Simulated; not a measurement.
# Computed properties of InSb

InSb:
```cif
data_InSb
_chemical_formula_sum 'In1 Sb1'
_space_group_name_H-M_alt 'P 1'
_space_group_IT_number 1
_cell_length_a 4.56079
_cell_length_b 4.56079
_cell_length_c 4.56079
_cell_angle_alpha 60.000
_cell_angle_beta 60.000
_cell_angle_gamma 60.000
loop_
_space_group_symop_operation_xyz
  'x, y, z'
loop_
_atom_site_label
_atom_site_type_symbol
_atom_site_fract_x
_atom_site_fract_y
_atom_site_fract_z
_atom_site_occupancy
In1 In 0.00000 0.00000 0.00000 1
Sb1 Sb 0.75000 0.75000 0.75000 1
```

Space group F-43m (No. 216), zinc blende; conventional cell a = 6.4499 Å, b = 6.4499 Å, c = 6.4499 Å, α = 90.00°, β = 90.00°, γ = 90.00°.

Method: LDA (plane waves, PAW). Structure relaxed to zero pressure with the same functional. Other levels are named where they apply.

### Cell and energy

```json
{
  "volume_per_atom": "33.54 Å³",
  "density": "5.86 g/cm³",
  "Formation energy from the elements (no fitted shifts)": "-0.087 eV/atom"
}
```

### Electronic structure

```json
{
  "electronic_character": "no gap, with almost no states at the Fermi level (zero-gap or semimetallic)",
  "Density of states at the Fermi level": "0.00 states/eV per atom (mean over ±0.08 eV)"
}
```

### Mechanics

```json
{
  "Bulk modulus (Birch–Murnaghan fit)": "464 kbar",
  "Pressure derivative B′": "4.8",
  "Elastic constants (relaxed ions, GPa)": "C11 = 66.0, C12 = 36.6, C44 = 29.1",
  "mechanical_stability": "stable (all eigenvalues of C positive)",
  "hill_bulk_and_shear_moduli": "46.4 and 22.1 GPa",
  "Young's modulus": "57.3 GPa",
  "Poisson's ratio": "0.29",
  "debye_temperature_from_the_elastic_constants": "200 K"
}
```

### Phonons

```json
{
  "highest_zone_centre_frequency": "178 cm⁻¹",
  "zone_centre_stability": "no imaginary mode at Γ"
}
```

Measured values beside these (the calculation is for a static lattice, so differences also hold thermal and zero-point effects unless the basis says static lattice):

| quantity | measured | LDA | basis and source |
|---|---|---|---|
| gap (eV) | 0.26 | 0.00 (no spin–orbit coupling) | E0, Γ; static lattice; as given in arXiv:2302.06325 |
| a (Å) | 6.468 | 6.450 | static lattice; 0 K; static lattice: zero-point anharmonic expansion removed; as given in Daniel Mejia-Rodriguez, S. B. Trickey, Physical review. B. (2018), arXiv:1807.09216 |
| B₀ (GPa) | 46.1 | 46.4 | static lattice; 0 K; 0 K value with the zero-point phonon effect removed; as given in Daniel Mejia-Rodriguez, S. B. Trickey, Physical review. B. (2018), arXiv:1807.09216 |
| G_Hill (GPa) | 22.1 | 22.1 | temperature not stated; as given in Cormac Toher, Corey Oses, Jose J. Plata et al., Physical Review Materials (2017), arXiv:1611.05714 |
| C11 (GPa) | 69.2 | 66.0 | 0 K or low temperature; as given in J. Buckeridge, T. D. Veal, C. R. A. Catlow et al., Physical review. B. (2019), arXiv:1907.13063 |
| C12 (GPa) | 37.9 | 36.6 | 0 K or low temperature; as given in J. Buckeridge, T. D. Veal, C. R. A. Catlow et al., Physical review. B. (2019), arXiv:1907.13063 |
| C44 (GPa) | 31.3 | 29.1 | 0 K or low temperature; as given in J. Buckeridge, T. D. Veal, C. R. A. Catlow et al., Physical review. B. (2019), arXiv:1907.13063 |
| ω_TO (cm⁻¹) | 180 | 178 | room temperature; as given in arXiv:1704.04770 |
| ΔH_f (eV/atom) | -0.16 | -0.09 | room temperature; 298 K; as given in Yubo Zhang, Daniil A. Kitchaev, Julia Yang et al., npj Computational Materials (2018), doi:10.1038/s41524-018-0065-z |

The cell was relaxed with LDA under the symmetry of its start. As this level gives no gap, shear constants depend on the k-mesh and smearing (Fermi–Dirac, 0.1 eV here). As this level gives no gap, phonon frequencies hold no LO–TO term and depend on the k-mesh and smearing (Fermi–Dirac, 0.1 eV here). The references are the lowest solids computed at this level, not always the standard phases. Spin–orbit coupling is left out wherever it is not named.

Potentials: the earlier of the program's two PAW sets. The files were generated under PBE; for other functionals the program regenerates the frozen cores, and for LDA and PBEsol the local potential too.
